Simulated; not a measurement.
# SiHO (quartet): inputs that go wrong at angle O2–Si1–H3 = 115.5°

3 inputs are run for SiHO (quartet) as typed; the log has to tell whether the result can be used and what must change.

Program: an electronic-structure code, Gaussian basis. Level of theory: the settings change from run to run. These are calculated values, not measurements.

25 further runs of the same task are left out: 10 for a known fault of the program, 1 for a mislabelled method, 10 that didn't finish, 4 set aside as unsound or not needed.

**1. The geometry**

The geometry derives from a PBE0/def2-TZVP stationary point (not a proven minimum). One angle is set to the value named; bond lengths are kept.

3 atoms, charge 0, spin multiplicity 4.

Atoms are counted from 1 here; the program's logs count them from 0.

Bond lengths: Si1–O2 1.728 Å, Si1–H3 1.496 Å. Angles: O2–Si1–H3 115.5°.

**2. Try 1**

in.yaml reads:

```yaml
crystal:
  periodic: [false, false, false]
  atoms:
    - {symbol: Si, position_ang: [0.000000, 0.391474, -1.126196]}
    - {symbol: O, position_ang: [0.000000, 0.091474, -1.126196]}
    - {symbol: H, position_ang: [0.000000, 1.179495, 1.376770]}
basis:
  gaussian: {orbitals: cc-pVDZ}
magnetization: {spin_polarized: false, initial_magnetization: 3}
correlation: {method: ccsdt, electrons: outside_noble_gas}
accuracy: high
```

Started as:

```sh
$ dft run in.yaml --threads 1 --pin off --events-out ev --progress --plain --max-ram 2393MiB
```

What it wrote, cut to the lines that bear on the results:

```text
Functional definition: HF
  name "HF"
  cite "Fock, Z. Phys. 61, 126 (1930) doi:10.1007/BF01340294"
  parent pbe
[...]
656 factors; integrals over basis functions are off by at most 3.3e-9 eV
[...]
mean field -8657.50366009 eV, -318.1573912417 hartree, gradient 3.0e-8 eV, S^2 3.750000; 0 other end points of the search recorded, 0 dependent functions left out
6 core orbitals not correlated: weight in the atoms' cores, before any rotation towards them, 0.845 or more for the frozen orbitals, at most 0.143 for the correlated occupied ones
reference -8657.50366009 eV, -318.1573912417 hartree; 7, 4 occupied and 24, 27 virtual orbitals, 656 factors
second order -3.50048626 eV of doubles, -0.06565877 eV of singles
cycle   1  -3.96062836 eV  change   -3.9e-1 eV  update   5.2e-2
[...]
cycle  22  -4.18451291 eV  change  -5.5e-10 eV  update  8.1e-10
Total energy: -8661.68817300 eV, -318.3111692548 hartree
```

Wall time 5.5 s (1 thread of Arm Neoverse V2, shared host).

**Diagnosis.** The run converged, which proves nothing about the input. One atom lies on top of another. The shortest distance is 0.30 Å, against 1.50 Å in the geometry of step 1. Its energy belongs to another geometry. Cure: restore its position.

**3. Try 2**

in.yaml reads:

```yaml
crystal:
  periodic: [false, false, false]
  atoms:
    - {symbol: Si, position_ang: [0.000000, -0.094440, 0.592147]}
    - {symbol: O, position_ang: [0.000000, 0.091474, -1.126196]}
    - {symbol: H, position_ang: [0.000000, 1.179495, 1.376770]}
basis:
  gaussian: {orbitals: cc-pVDZ}
magnetization: {spin_polarized: false, initial_magnetization: 3}
correlation: {active_space: {window: {electrons: 5, orbitals: 5}, states: [{multiplicity: 4, weights: [-1, 1]}]}}
```

The command is unchanged.

What it wrote:

```text
Error: set 0 asks for 2 states and needs as many positive weights; it has [-1.0, 1.0]
```

Run time: 0.03 s. Hardware: 1 thread of Arm Neoverse V2, shared host.

What is wrong: The run was refused. The list of states asked for (weights, spin or count) can't be met. Cure: mend what the message names.

**4. Try 3**

in.yaml reads:

```yaml
crystal:
  periodic: [false, false, false]
  atoms:
    - {symbol: Si, position_ang: [0.000000, -0.094440, 0.592147]}
    - {symbol: O, position_ang: [0.000000, 0.091474, -1.126196]}
    - {symbol: H, position_ang: [0.000000, 1.179495, 1.376770]}
basis:
  gaussian: {orbitals: cc-pVDZ}
magnetization: {spin_polarized: false, initial_magnetization: 7}
correlation: {method: bccd, electrons: outside_noble_gas}
scf: {lower_state_search: off}
```

Launched as before.

What it wrote, cut to the lines that bear on the results:

```text
Functional definition: HF
  name "HF"
  cite "Fock, Z. Phys. 61, 126 (1930) doi:10.1007/BF01340294"
  parent pbe
[...]
357 factors; integrals over basis functions are off by at most 1.0e-3 eV
[...]
a density is far from that of the atoms, so the factors are made again for it
383 factors; integrals over basis functions are off by at most 1.2e-3 eV
[...]
mean field -9897.33864941 eV, -363.7204867088 hartree, gradient 6.0e-6 eV, S^2 15.750000; 1 other end points of the search recorded, 0 dependent functions left out
6 core orbitals not correlated: weight in the atoms' cores, before any rotation towards them, 1.000 or more for the frozen orbitals, at most 0.000 for the correlated occupied ones
reference -9897.33864941 eV, -363.7204867088 hartree; 9, 2 occupied and 22, 29 virtual orbitals, 383 factors
second order -3.62853585 eV of doubles, -0.13687151 eV of singles
cycle   1  -4.24412631 eV  change   -4.8e-1 eV  update   4.8e-2
[...]
cycle  13  -4.39992921 eV  change    8.8e-6 eV  update   5.2e-6
Total energy: -9901.73857862 eV, -363.8821811248 hartree
Checks for a lower state left out: stability, starts, cluster_reference, orbital_swaps, neighbouring_geometries, increment
```

Wall time 0.6 s (1 thread of Arm Neoverse V2, shared host).

Diagnosis: The run converged, which proves nothing about the input. Far too many unpaired electrons are asked for. Its energy belongs to the state of multiplicity 8, not to the quartet that was meant. Fix: set initial_magnetization to that of the wanted state.

**5. How the runs ended**

| try | level | ended | cause | time |
| --- | --- | --- | --- | --- |
| 1 | CCSDT on ROHF/cc-pVDZ | converged | one atom lies on top of another | 5.5 s |
| 2 | CASSCF(5,5)/cc-pVDZ | refused | the list of states asked for (weights, spin or count) can't be met | 0.03 s |
| 3 | BCCD on ROHF/cc-pVDZ | converged | far too many unpaired electrons are asked for | 0.6 s |

2 converged, 1 refused. The input that converges on a wrong geometry or spin is the dangerous one: no error points at it, so geometry and ⟨S²⟩ have to be checked.
